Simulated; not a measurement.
An input meant for P3²⁻ (charge -2, doublet; atoms displaced at random, 0.03 Å in each coordinate; with a point charge).

```yaml
crystal:
  periodic: [false, false, false]
  atoms:
    - {symbol: P, position_ang: [0.312226, 0.997009, 3.585093]}
    - {symbol: P, position_ang: [0.056565, -0.086002, -0.048102]}
    - {symbol: P, position_ang: [-0.238875, -0.809934, -3.701413]}
basis:
  gaussian: {orbitals: cc-pVTZ-DK, point_charges: [{charge: 1.00, position_ang: [3.200, -0.314, -0.976]}]}
total_charge: -2
magnetization: {spin_polarized: true, initial_magnetization: 1}
hamiltonian: {xc: {name: B2GP-PLYP}}
scf: {lower_state_search: off}
output: {forces: true}
```

```sh
$ dft run in.yaml --threads 4 --pin off --events-out ev --progress --plain --max-ram 3916MiB
```

Output, abridged:

```
Functional definition: B2GP-PLYP
  name "B2GP-PLYP"
  cite "Karton, Tarnopolsky, Lamère, Schatz & Martin, J. Phys. Chem. A 112, 12868 (2008) doi:10.1021/jp801805p"
  cite "Becke, Phys. Rev. A 38, 3098 (1988) doi:10.1103/PhysRevA.38.3098"
  cite "Lee, Yang & Parr, Phys. Rev. B 37, 785 (1988) doi:10.1103/PhysRevB.37.785"
  parameter a = 0.65
  parameter c = 0.36
  exchange = (1 - a)*b88_x + a*exact_x
  correlation = (1 - c)*lyp_c + c*(mp2_os + mp2_ss)
these checks for a lower state are left out or cut short: starts, cluster_reference, orbital_swaps, neighbouring_geometries, increment
584 factors; integrals over basis functions are off by at most 1.0e-3 eV
mean field evaluation 1: about -27886.6092 eV, gradient 4.0e1 eV
mean field evaluation 2: about -27886.6877 eV, gradient 4.0e1 eV
mean field evaluation 4: about -27826.3895 eV, gradient 6.5e1 eV
mean field evaluation 8: about -27910.2194 eV, gradient 1.0e1 eV
mean field evaluation 16: about -27914.7817 eV, gradient 6.6e-1 eV
mean field evaluation 32: about -27914.8630 eV, gradient 6.4e-3 eV
mean field -27914.86303831 eV, -1025.8522952840 hartree, gradient 2.5e-6 eV, S^2 3.455803; 0 other end points of the search recorded, 0 dependent functions left out
15 core orbitals not correlated: weight in the atoms' cores, before any rotation towards them, 1.000 or more for the frozen orbitals, at most 0.000 for the correlated occupied ones
reference -27914.86316212 eV, -1025.8522998342 hartree; 9, 8 occupied and 78, 79 virtual orbitals, 584 factors
second order -9.97986149 eV of doubles, -0.00000000 eV of singles
the calculation of the forces begins
Total energy: -27918.45591226 eV, -1025.9843309665 hartree
Relativity: scalar
Atom 0 at     0.312226     0.997009     3.585093 Å, force     0.016178    -0.183051    -0.596473 eV/Å
Atom 1 at     0.056565    -0.086002    -0.048102 Å, force     1.742598     0.051795     0.060901 eV/Å
Atom 2 at    -0.238875    -0.809934    -3.701413 Å, force     0.453181     0.050023     0.312720 eV/Å
Dipole moment:    -0.299154     0.498921     1.876203 e Å
Checks for a lower state left out: starts, cluster_reference, orbital_swaps, neighbouring_geometries, increment
```

In this input the coordinates are in bohr but typed as ångström. Self-consistency was reached. The result belongs to that input, not to the species as meant.

DK, ANO-RCC and x2c sets are all-electron and run with scalar relativity unless a key says otherwise. Correlated methods freeze 15 core orbitals. A multiply charged anion in the gas phase is held together partly by the finite basis. The highest occupied level of an anion often lies above zero with these methods, and sets without diffuse functions describe the outer electron poorly. The charge -2 doublet is spin-contaminated (final ⟨S²⟩ up to 3.46, 0.75 for a pure state).

The run behind this (3 atoms in its input) took 6 s (wall time) on 4 threads of Arm Neoverse V2. The host was shared with other jobs. The program was a development build.
